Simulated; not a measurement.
For diamond-structure Si, PBEsol (PAW) gives:

elastic constant C11: 157 GPa
elastic constant C44: 73.5 GPa
Voigt–Reuss–Hill shear modulus: 61.5 GPa

What does LC-ωPBE (plane waves, PAW) give for the same quantities?


- elastic constant C11: 193 GPa (rises by 23 %)
- elastic constant C44: 91.2 GPa (increases by 24 %)
- Voigt–Reuss–Hill shear modulus: 76.7 GPa (goes up by 25 %)

For comparison: elastic constant C11 168 GPa (measured, low temperature, zero-point motion not removed; as tabulated in Tanner et al. (2021), arXiv:2110.11888); elastic constant C44 80.2 GPa (measured, low temperature, zero-point motion not removed; as tabulated in Tanner et al. (2021), arXiv:2110.11888).

Changes are worked out from the printed values.

Unless a cell is named, each level is at its own relaxed cell (PBEsol 20.05, LC-ωPBE 19.58 Å³/atom).

The program's density-functional and Hartree–Fock values are scalar-relativistic unless marked +SOC, with PAW data made under PBE.
